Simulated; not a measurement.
# BeMgH2 (triplet): one geometry, many settings, part 2 of 2

Gaussian basis; the settings change from run to run.

### Step 7. BCCD(T) on UHF/6-31G

Input file in.yaml:

```yaml
crystal:
  periodic: [false, false, false]
  atoms:
    - {symbol: Be, position_ang: [0.000000, -0.064014, 1.914191]}
    - {symbol: Mg, position_ang: [0.000000, -0.036767, -0.656886]}
    - {symbol: H, position_ang: [0.000000, 1.049072, 1.031751]}
    - {symbol: H, position_ang: [0.000000, 0.409865, -2.307047]}
basis:
  gaussian: {orbitals: 6-31G, fitting: {mean_field: def2-universal-jkfit}}
magnetization: {spin_polarized: true, initial_magnetization: 2}
correlation: {method: bccd_t, electrons: valence}
accuracy: high
```

Command:

```console
$ dft run in.yaml --threads 1 --pin off --events-out ev --progress --plain --max-ram 2393MiB
```

The program printed:

```text
Functional definition: HF
  name "HF"
  cite "Fock, Z. Phys. 61, 126 (1930) doi:10.1007/BF01340294"
  parent pbe
  exchange = exact_x
  correlation = 0
199 factors; integrals over basis functions are off by at most 1.3e-1 eV
mean field evaluation 1: about -5856.1483 eV, gradient 7.5e0 eV
mean field evaluation 2: about -5857.4753 eV, gradient 3.5e0 eV
mean field evaluation 4: about -5857.9915 eV, gradient 7.2e-1 eV
mean field evaluation 8: about -5858.0165 eV, gradient 9.9e-9 eV
mean field evaluation 16: about -5858.0155 eV, gradient 1.7e-1 eV
mean field evaluation 32: about -5856.9795 eV, gradient 5.5e-1 eV
mean field evaluation 64: about -5854.7158 eV, gradient 4.8e-1 eV
mean field evaluation 96: about -5852.7611 eV, gradient 3.2e0 eV
mean field evaluation 128: about -5854.1314 eV, gradient 2.6e-1 eV
mean field evaluation 160: about -5854.2292 eV, gradient 3.8e-2 eV
mean field evaluation 192: about -5854.7351 eV, gradient 9.2e-4 eV
mean field evaluation 224: about -5854.5080 eV, gradient 1.9e0 eV
mean field -5858.01652447 eV, -215.2781365681 hartree, gradient 9.9e-9 eV, S^2 2.002788; 6 other end points of the search recorded, 0 dependent functions left out
determinant -5858.01652447 eV, -215.2781365681 hartree, with singles and doubles -5859.50574865 eV, -215.3328645473 hartree
determinant -5857.01522784 eV, -215.2413395956 hartree, with singles and doubles -5858.59843509 eV, -215.2995213888 hartree
determinant -5855.36106418 eV, -215.1805502024 hartree, with singles and doubles -5857.02258029 eV, -215.2416097930 hartree
determinant -5854.73506495 eV, -215.1575451551 hartree, with singles and doubles -5856.39627689 eV, -215.2185935677 hartree
1 core orbitals not correlated: weight in the atoms' cores, before any rotation towards them, 1.000 or more for the frozen orbitals, at most 0.000 for the correlated occupied ones
reference -5858.01652447 eV, -215.2781365681 hartree; 9, 7 occupied and 16, 18 virtual orbitals, 199 factors
second order -1.03805378 eV of doubles, -0.00000000 eV of singles
cycle   1  -1.48947893 eV  change   -2.5e-4 eV  update   3.4e-3
cycle   2  -1.48879251 eV  change    6.9e-4 eV  update   8.6e-4
cycle   3  -1.48853905 eV  change    2.5e-4 eV  update   4.1e-4
cycle   4  -1.48851333 eV  change    2.6e-5 eV  update   1.8e-4
cycle   5  -1.48855724 eV  change   -4.4e-5 eV  update   8.9e-5
cycle   6  -1.48860029 eV  change   -4.3e-5 eV  update   3.9e-5
cycle   7  -1.48862210 eV  change   -2.2e-5 eV  update   1.5e-5
cycle   8  -1.48862396 eV  change   -1.9e-6 eV  update   5.1e-6
cycle   9  -1.48862216 eV  change    1.8e-6 eV  update   2.3e-6
cycle  10  -1.48862126 eV  change    9.0e-7 eV  update   9.1e-7
cycle  11  -1.48862116 eV  change    1.1e-7 eV  update   3.8e-7
cycle  12  -1.48862121 eV  change   -5.1e-8 eV  update   1.3e-7
cycle  13  -1.48862124 eV  change   -2.9e-8 eV  update   5.3e-8
cycle  14  -1.48862125 eV  change   -1.0e-8 eV  update   2.5e-8
cycle  15  -1.48862124 eV  change    5.9e-9 eV  update   1.6e-8
cycle  16  -1.48862123 eV  change    1.7e-8 eV  update   3.6e-8
cycle  17  -1.48862122 eV  change    3.2e-9 eV  update   1.4e-8
cycle  18  -1.48862122 eV  change    1.2e-9 eV  update   5.7e-9
cycle  19  -1.48862122 eV  change   1.9e-10 eV  update   2.1e-9
cycle  20  -1.48862122 eV  change  -7.4e-11 eV  update  8.2e-10
perturbative correction -0.02699591 eV, -0.0009920813 hartree
Total energy: -5859.53214160 eV, -215.3338344703 hartree
```

It took 1.3 s on 1 thread of Arm Neoverse V2, shared host.

From the report: ⟨S²⟩ of the determinant 2.003 (pure triplet: 2.00); correlation -1.5156 eV; largest double amplitude 0.03.

### Step 8. BCCD(T) on UHF/def2-SVPD

Changes to in.yaml since step 7:

```diff
@@ -8,5 +8,5 @@
 basis:
-  gaussian: {orbitals: 6-31G, fitting: {mean_field: def2-universal-jkfit}}
+  gaussian: {orbitals: def2-SVPD}
 magnetization: {spin_polarized: true, initial_magnetization: 2}
-correlation: {method: bccd_t, electrons: valence}
-accuracy: high
+correlation: {method: bccd_t, electrons: outside_noble_gas}
+scf: {lower_state_search: off}
```

Launched as before.

The program printed:

```text
Functional definition: HF
  name "HF"
  cite "Fock, Z. Phys. 61, 126 (1930) doi:10.1007/BF01340294"
  parent pbe
  exchange = exact_x
  correlation = 0
these checks for a lower state are left out or cut short: stability, starts, cluster_reference, orbital_swaps, neighbouring_geometries, increment
467 factors; integrals over basis functions are off by at most 3.9e-4 eV
mean field evaluation 1: about -5854.4668 eV, gradient 7.7e0 eV
mean field evaluation 2: about -5854.5279 eV, gradient 7.8e0 eV
mean field evaluation 4: about -5856.3662 eV, gradient 1.7e0 eV
mean field evaluation 8: about -5856.5011 eV, gradient 2.9e-1 eV
mean field evaluation 16: about -5856.5055 eV, gradient 2.0e-6 eV
mean field -5856.50548530 eV, -215.2226069029 hartree, gradient 2.0e-6 eV, S^2 2.003441; 0 other end points of the search recorded, 0 dependent functions left out
6 core orbitals not correlated: weight in the atoms' cores, before any rotation towards them, 1.000 or more for the frozen orbitals, at most 0.000 for the correlated occupied ones
reference -5856.50548530 eV, -215.2226069029 hartree; 4, 2 occupied and 39, 41 virtual orbitals, 467 factors
second order -1.56512133 eV of doubles, -0.00000000 eV of singles
cycle   1  -1.95007660 eV  change   -3.8e-1 eV  update   5.6e-2
cycle   2  -2.12386042 eV  change   -1.7e-1 eV  update   2.4e-2
cycle   3  -2.12763163 eV  change   -3.8e-3 eV  update   8.1e-3
cycle   4  -2.12821946 eV  change   -5.9e-4 eV  update   2.5e-3
cycle   5  -2.12809079 eV  change    1.3e-4 eV  update   1.1e-3
cycle   6  -2.12805600 eV  change    3.5e-5 eV  update   4.7e-4
cycle   7  -2.12821650 eV  change   -1.6e-4 eV  update   1.8e-4
cycle   8  -2.12824486 eV  change   -2.8e-5 eV  update   7.9e-5
cycle   9  -2.12820588 eV  change    3.9e-5 eV  update   3.3e-5
cycle  10  -2.12821128 eV  change   -5.4e-6 eV  update   1.4e-5
cycle  11  -2.12821062 eV  change    6.7e-7 eV  update   5.9e-6
perturbative correction -0.03238010 eV, -0.0011899466 hartree
Total energy: -5858.66607602 eV, -215.3020071471 hartree
Checks for a lower state left out: stability, starts, cluster_reference, orbital_swaps, neighbouring_geometries, increment
```

It took 0.78 s on 1 thread of Arm Neoverse V2, shared host.

From the report: ⟨S²⟩ of the determinant 2.003 (pure triplet: 2.00); correlation -2.1606 eV; largest double amplitude 0.03.

### Step 9. MP2 on UHF/6-31G

Changes to in.yaml since step 8:

```diff
@@ -8,5 +8,5 @@
 basis:
-  gaussian: {orbitals: def2-SVPD}
+  gaussian: {orbitals: 6-31G}
 magnetization: {spin_polarized: true, initial_magnetization: 2}
-correlation: {method: bccd_t, electrons: outside_noble_gas}
-scf: {lower_state_search: off}
+correlation: {method: mp2, electrons: outside_noble_gas}
+accuracy: high
```

Launched as before.

The program printed:

```text
Functional definition: HF
  name "HF"
  cite "Fock, Z. Phys. 61, 126 (1930) doi:10.1007/BF01340294"
  parent pbe
  exchange = exact_x
  correlation = 0
600 factors; integrals over basis functions are off by at most 3.1e-9 eV
mean field evaluation 1: about -5856.1081 eV, gradient 7.4e0 eV
mean field evaluation 2: about -5856.1387 eV, gradient 7.5e0 eV
mean field evaluation 4: about -5857.8868 eV, gradient 1.6e0 eV
mean field evaluation 8: about -5858.0159 eV, gradient 1.1e-2 eV
mean field evaluation 16: about -5857.4669 eV, gradient 1.9e0 eV
mean field evaluation 32: about -5858.0309 eV, gradient 3.1e-1 eV
mean field -5858.01593180 eV, -215.2781147878 hartree, gradient 1.6e-8 eV, S^2 2.002789; 4 other end points of the search recorded, 0 dependent functions left out
6 core orbitals not correlated: weight in the atoms' cores, before any rotation towards them, 1.000 or more for the frozen orbitals, at most 0.000 for the correlated occupied ones
reference -5858.01593180 eV, -215.2781147878 hartree; 4, 2 occupied and 16, 18 virtual orbitals, 600 factors
second order -0.93714639 eV of doubles, -0.00000000 eV of singles
Total energy: -5858.95307819 eV, -215.3125542823 hartree
```

It took 0.3 s on 1 thread of Arm Neoverse V2, shared host.

From the report: ⟨S²⟩ of the determinant 2.003 (pure triplet: 2.00).

### Step 10. CCSD on UHF/aug-cc-pVDZ

Changes to in.yaml since step 9:

```diff
@@ -8,5 +8,6 @@
 basis:
-  gaussian: {orbitals: 6-31G}
+  gaussian: {orbitals: aug-cc-pVDZ}
 magnetization: {spin_polarized: true, initial_magnetization: 2}
-correlation: {method: mp2, electrons: outside_noble_gas}
-accuracy: high
+correlation: {method: ccsd, electrons: outside_noble_gas}
+scf: {omitted_lower_state_checks: [cluster_reference]}
+output: {forces: true}
```

Same command.

The program printed:

```text
Functional definition: HF
  name "HF"
  cite "Fock, Z. Phys. 61, 126 (1930) doi:10.1007/BF01340294"
  parent pbe
  exchange = exact_x
  correlation = 0
these checks for a lower state are left out or cut short: cluster_reference
639 factors; integrals over basis functions are off by at most 7.0e-4 eV
mean field evaluation 1: about -5856.8412 eV, gradient 7.9e0 eV
mean field evaluation 2: about -5856.8968 eV, gradient 8.0e0 eV
mean field evaluation 4: about -5858.7614 eV, gradient 1.7e0 eV
mean field evaluation 8: about -5858.9154 eV, gradient 3.3e-1 eV
mean field evaluation 16: about -5858.9213 eV, gradient 4.6e-6 eV
mean field evaluation 32: about -5858.0516 eV, gradient 6.2e-1 eV
mean field -5858.92127833 eV, -215.3113856593 hartree, gradient 4.6e-6 eV, S^2 2.004008; 4 other end points of the search recorded, 0 dependent functions left out
6 core orbitals not correlated: weight in the atoms' cores, before any rotation towards them, 1.000 or more for the frozen orbitals, at most 0.000 for the correlated occupied ones
reference -5858.92127833 eV, -215.3113856593 hartree; 4, 2 occupied and 58, 60 virtual orbitals, 639 factors
second order -1.72680323 eV of doubles, -0.00000000 eV of singles
cycle   1  -2.14121565 eV  change   -4.1e-1 eV  update   5.8e-2
cycle   2  -2.33112281 eV  change   -1.9e-1 eV  update   2.5e-2
cycle   3  -2.33810219 eV  change   -7.0e-3 eV  update   8.3e-3
cycle   4  -2.33937970 eV  change   -1.3e-3 eV  update   2.7e-3
cycle   5  -2.33950332 eV  change   -1.2e-4 eV  update   1.2e-3
cycle   6  -2.33943918 eV  change    6.4e-5 eV  update   4.9e-4
cycle   7  -2.33960428 eV  change   -1.7e-4 eV  update   1.8e-4
cycle   8  -2.33965827 eV  change   -5.4e-5 eV  update   7.7e-5
cycle   9  -2.33962422 eV  change    3.4e-5 eV  update   3.0e-5
cycle  10  -2.33962321 eV  change    1.0e-6 eV  update   1.4e-5
cycle  11  -2.33962103 eV  change    2.2e-6 eV  update   6.2e-6
cycle  12  -2.33962319 eV  change   -2.2e-6 eV  update   2.3e-6
cycle  13  -2.33962324 eV  change   -5.1e-8 eV  update   1.0e-6
cycle  14  -2.33962250 eV  change    7.4e-7 eV  update   4.7e-7
cycle  15  -2.33962236 eV  change    1.4e-7 eV  update   1.9e-7
the calculation of the forces begins
Total energy: -5861.26090069 eV, -215.3973651951 hartree
Atom 0 at     0.000000    -0.064014     1.914191 Å, force     0.000000    -0.002617     0.057487 eV/Å
Atom 1 at     0.000000    -0.036767    -0.656886 Å, force    -0.000000     0.032688     0.032833 eV/Å
Atom 2 at     0.000000     1.049072     1.031751 Å, force    -0.000000    -0.027835    -0.012725 eV/Å
Atom 3 at     0.000000     0.409865    -2.307047 Å, force    -0.000000    -0.002236    -0.077595 eV/Å
Dipole moment:     0.000000    -0.101673    -0.060477 e Å
Checks for a lower state left out: cluster_reference
```

Wall time 7 s (1 thread of Arm Neoverse V2, shared host); peak memory 0.28 GiB.

From the report: ⟨S²⟩ of the determinant 2.004 (pure triplet: 2.00); correlation -2.3396 eV; T1 0.017; largest double amplitude 0.02.

### Step 11. All runs side by side

Where basis and cores are those of an earlier FCI/6-31G run (-5859.4400 eV), and the records show the same count of frozen orbitals and kind of state, the miss against it is given; a blank cell means that this couldn't be shown.

```
                                        level         correlated  functions  energy (eV)  from FCI (meV)    time
                                   CISD/6-31G  outside noble gas         26   -5859.3716            68.5   0.9 s
NEVPT2(4,7)/6-31G (lowest root of an average)  outside noble gas         26   -5859.1216                   1.3 s
                          MRCISD+Q(2,6)/6-31G  outside noble gas         26   -5859.4423            -2.3   1.1 s
                                  CISDT/6-31G  outside noble gas         26   -5859.4092            30.9  0.57 s
                              HF (UHF)/STO-3G                            16   -5784.6736                  0.12 s
                         BCCD(T) on UHF/6-31G            valence         26   -5859.5321                   1.3 s
                     BCCD(T) on UHF/def2-SVPD  outside noble gas         49   -5858.6661                  0.78 s
                             MP2 on UHF/6-31G  outside noble gas         26   -5858.9531           486.9   0.3 s
                      CCSD on UHF/aug-cc-pVDZ  outside noble gas         68   -5861.2609                     7 s
```

### Step 12. Summary of results

The summary covers parts 1 to 2.

```
quantity                         value
    runs                             9
quickest       HF (UHF)/STO-3G, 0.12 s
 slowest  CCSD on UHF/aug-cc-pVDZ, 7 s
```

In words: Total energies in different bases, with other cores or another treatment of relativity can't be set against each other. CCSD on UHF/aug-cc-pVDZ took 59 times as long as HF (UHF)/STO-3G; the jobs differ in more than the method. Among the correlated runs with a miss given, it spans -2 to +487 meV.
